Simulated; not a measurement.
We consider chalcopyrite CdSnP₂, described by PBEsol (plane waves, PAW).

Numerical settings: plane-wave cutoff 520 eV, 8×8×8 k mesh, Fermi–Dirac smearing 0.01 eV, scalar-relativistic PAW data made under PBE.

Computed at the level's own relaxed cell.

Estimate the pressure derivative B′ of the bulk modulus, bulk modulus, band gap and volume per atom that the calculation returns.


* **pressure derivative B′ of the bulk modulus**: 4.7
* **bulk modulus**: 64.9 GPa
* **band gap**: 0.35 eV
* **volume per atom**: 25.05 Å³/atom

Measured, for comparison: band gap 1.17 eV (temperature not stated, no zero-point or thermal correction, direct or pseudo-direct at Γ; as tabulated in Ghosh et al. (2024), arXiv:2401.16805).

Note: the relaxation could not lower the start's symmetry, so the cell can be a saddle point above a distorted one; the bulk modulus comes from volumes at which shape and atoms were relaxed.

Spin–orbit coupling is not included.

The computed numbers hold no vibrational or temperature effects.

The result took around 16 core-minutes (rough).

The program is a code for electronic structure.
